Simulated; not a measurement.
# H3S+ (singlet): one geometry, many settings at distance S1–H2 = 4.667 Å, part 2 of 2

Gaussian basis; the settings change from run to run. Earlier steps stand in the parts before.

**7. CCSDT(Q)/B/6-31G**

Input file in.yaml:

```yaml
crystal:
  periodic: [false, false, false]
  atoms:
    - {symbol: S, position_ang: [-0.079707, -0.000845, -0.113707]}
    - {symbol: H, position_ang: [3.851015, 0.040948, 2.401957]}
    - {symbol: H, position_ang: [-0.668255, 0.986610, 0.607706]}
    - {symbol: H, position_ang: [-0.647074, -1.000678, 0.607626]}
basis:
  gaussian: {orbitals: 6-31G}
total_charge: 1
magnetization: {spin_polarized: false}
hamiltonian: {xc: {name: PBE}}
correlation: {method: ccsdt_q_b, electrons: all, diis_vectors: 1}
accuracy: high
scf: {lower_state_search: light}
output: {forces: true}
```

On the command line:

```
dft run in.yaml --threads 1 --pin off --events-out ev --progress --plain --max-ram 2393MiB
```

What it wrote:

```text
Functional definition: PBE
  name "PBE"
  cite "Perdew, Burke & Ernzerhof, Phys. Rev. Lett. 77, 3865 (1996) doi:10.1103/PhysRevLett.77.3865"
  parent pbe
  parameter kappa = 0.804
  parameter beta = 0.06672455060314922
  exchange = pbe_x(kappa = kappa, mu = beta*pi^2/3)
  correlation = pbe_c(beta = beta)
391 factors; integrals over basis functions are off by at most 3.5e-9 eV
mean field evaluation 1: about -10857.0550 eV, gradient 3.6e1 eV
mean field evaluation 2: about -10857.0419 eV, gradient 3.6e1 eV
mean field evaluation 4: about -10861.4209 eV, gradient 1.0e1 eV
mean field evaluation 8: about -10861.4209 eV, gradient 1.0e1 eV
mean field evaluation 16: about -10864.5003 eV, gradient 1.2e-7 eV
mean field -10864.50033217 eV, -399.2630229844 hartree, gradient 3.5e-8 eV, S^2 0.000000; 0 other end points of the search recorded, 0 dependent functions left out; unrestricted orbitals would lower it
mean field evaluation 32: about -10850.6765 eV, gradient 3.4e0 eV
unrestricted determinant -10851.23139451 eV, -398.7753985195 hartree, S^2 1.0073
reference -10847.10637619 eV, -398.6238068922 hartree; 9, 9 occupied and 10, 10 virtual orbitals, 391 factors
second order -4.96225318 eV of doubles, -1.01274619 eV of singles
cycle   1  -3.50118717 eV  change   -7.5e-1 eV  update   1.1e-1
cycle   2  -3.94570337 eV  change   -4.4e-1 eV  update   8.7e-2
cycle   3  -4.20965750 eV  change   -2.6e-1 eV  update   8.4e-2
cycle   4  -4.40791032 eV  change   -2.0e-1 eV  update   8.2e-2
cycle   5  -4.56976114 eV  change   -1.6e-1 eV  update   8.0e-2
cycle   6  -4.71121329 eV  change   -1.4e-1 eV  update   7.7e-2
cycle   7  -4.83841386 eV  change   -1.3e-1 eV  update   7.3e-2
cycle   8  -4.95436542 eV  change   -1.2e-1 eV  update   6.9e-2
cycle   9  -5.06040857 eV  change   -1.1e-1 eV  update   6.5e-2
cycle  10  -5.15724295 eV  change   -9.7e-2 eV  update   6.0e-2
cycle  11  -5.24530795 eV  change   -8.8e-2 eV  update   5.5e-2
cycle  12  -5.92074626 eV  change   -6.8e-1 eV  update   5.0e-2
cycle  13  -5.80152008 eV  change    1.2e-1 eV  update   4.2e-2
cycle  14  -5.85963342 eV  change   -5.8e-2 eV  update   1.8e-2
cycle  15  -5.89049022 eV  change   -3.1e-2 eV  update   5.7e-3
cycle  16  -5.90601569 eV  change   -1.6e-2 eV  update   2.5e-3
cycle  17  -5.90667615 eV  change   -6.6e-4 eV  update   7.6e-4
cycle  18  -5.90645631 eV  change    2.2e-4 eV  update   4.4e-4
cycle  19  -5.90669134 eV  change   -2.4e-4 eV  update   1.5e-4
cycle  20  -5.90657353 eV  change    1.2e-4 eV  update   1.0e-4
cycle  21  -5.90667433 eV  change   -1.0e-4 eV  update   8.0e-5
cycle  22  -5.90653883 eV  change    1.4e-4 eV  update   6.6e-5
cycle  23  -5.90650471 eV  change    3.4e-5 eV  update   5.0e-5
cycle  24  -5.90634452 eV  change    1.6e-4 eV  update   2.9e-5
cycle  25  -5.90633223 eV  change    1.2e-5 eV  update   1.7e-5
cycle  26  -5.90628119 eV  change    5.1e-5 eV  update   9.8e-6
cycle  27  -5.90628487 eV  change   -3.7e-6 eV  update   5.5e-6
cycle  28  -5.90627147 eV  change    1.3e-5 eV  update   3.5e-6
cycle  29  -5.90627328 eV  change   -1.8e-6 eV  update   2.2e-6
cycle  30  -5.90626794 eV  change    5.3e-6 eV  update   1.4e-6
cycle  31  -5.90626867 eV  change   -7.2e-7 eV  update   9.0e-7
cycle  32  -5.90626627 eV  change    2.4e-6 eV  update   6.3e-7
cycle  33  -5.90626634 eV  change   -6.8e-8 eV  update   4.5e-7
cycle  34  -5.90626488 eV  change    1.5e-6 eV  update   3.3e-7
cycle  35  -5.90626484 eV  change    4.2e-8 eV  update   2.4e-7
cycle  36  -5.90626409 eV  change    7.4e-7 eV  update   1.6e-7
cycle  37  -5.90626417 eV  change   -8.1e-8 eV  update   1.1e-7
cycle  38  -5.90626391 eV  change    2.7e-7 eV  update   8.0e-8
cycle  39  -5.90626400 eV  change   -9.0e-8 eV  update   5.8e-8
cycle  40  -5.90626389 eV  change    1.0e-7 eV  update   4.2e-8
cycle  41  -5.90626397 eV  change   -7.9e-8 eV  update   3.0e-8
cycle  42  -5.90626394 eV  change    3.4e-8 eV  update   2.0e-8
cycle  43  -5.90626399 eV  change   -5.0e-8 eV  update   1.4e-8
cycle  44  -5.90626398 eV  change    9.3e-9 eV  update   9.4e-9
cycle  45  -5.90626401 eV  change   -2.7e-8 eV  update   6.7e-9
cycle  46  -5.90626400 eV  change    3.0e-9 eV  update   4.5e-9
cycle  47  -5.90626402 eV  change   -1.3e-8 eV  update   3.2e-9
cycle  48  -5.90626401 eV  change    1.7e-9 eV  update   2.1e-9
cycle  49  -5.90626402 eV  change   -5.9e-9 eV  update   1.5e-9
cycle  50  -5.90626402 eV  change    1.1e-9 eV  update   1.1e-9
cycle  51  -5.90626402 eV  change   -2.6e-9 eV  update  7.7e-10
cycle  52  -5.90626402 eV  change   8.1e-10 eV  update  5.4e-10
perturbative correction 0.04215111 eV, 0.0015490248 hartree
WARN: these amplitudes may be one of several solutions (largest doubles amplitude 1.13, level shift 10.43 eV)
the calculation of the forces begins
Total energy: -10852.97048910 eV, -398.8393090667 hartree
Atom 0 at    -0.079707    -0.000845    -0.113707 Å, force     0.603336     0.006460    -0.724144 eV/Å
Atom 1 at     3.851015     0.040948     2.401957 Å, force    -0.018171    -0.000193    -0.010937 eV/Å
Atom 2 at    -0.668255     0.986610     0.607706 Å, force    -0.301068     0.793042     0.367573 eV/Å
Atom 3 at    -0.647074    -1.000678     0.607626 Å, force    -0.284097    -0.799308     0.367508 eV/Å
Dipole moment:    -0.507412    -0.005416     0.192610 e Å
```

Wall time 72 s (1 thread of AMD EPYC, shared host); peak memory 0.31 GiB.

From the report: correlation -5.8641 eV; T1 0.099; largest double amplitude 1.13. The orbitals are Kohn-Sham ones, so correlation energy and T1 don't compare with those on Hartree-Fock orbitals. The report flags that the cluster equations may have other roots.

**8. The runs in one table**

 † marks a result that the program doubts.

| level | correlated | functions | energy (eV) | time |
| --- | --- | --- | --- | --- |
| CCSD on UHF/6-31G | outside noble gas | 19 | -10852.9169 | 3.8 s |
| MRCISD+Q(2,5)/cc-pVDZ (excited root 3 of an average) | valence | 33 | -10847.1976 | 9 s |
| NEVPT2(8,6)/cc-pVDZ | valence | 33 | -10856.3836 | 2.2 s |
| NEVPT2(6,5)/cc-pVDZ | outside noble gas | 33 | -10856.5557 | 2.2 s |
| CCSD on RHF/aug-cc-pVDZ † | valence | 54 | -10856.9477 | 7 s |
| CCSDT(Q)/B/6-31G (on PBE orbitals) † | all | 19 | -10852.9705 | 72 s |

**9. Summary of results**

This closing draws on all 2 parts.

| quantity | value |
| --- | --- |
| runs | 6 |
| quickest | NEVPT2(8,6)/cc-pVDZ, 2.2 s |
| slowest | CCSDT(Q)/B/6-31G (on PBE orbitals) †, 72 s |

Total energies in different bases, with other cores or another treatment of relativity can't be set against each other. CCSDT(Q)/B/6-31G (on PBE orbitals) † took 33 times as long as NEVPT2(8,6)/cc-pVDZ; the jobs differ in more than the method.
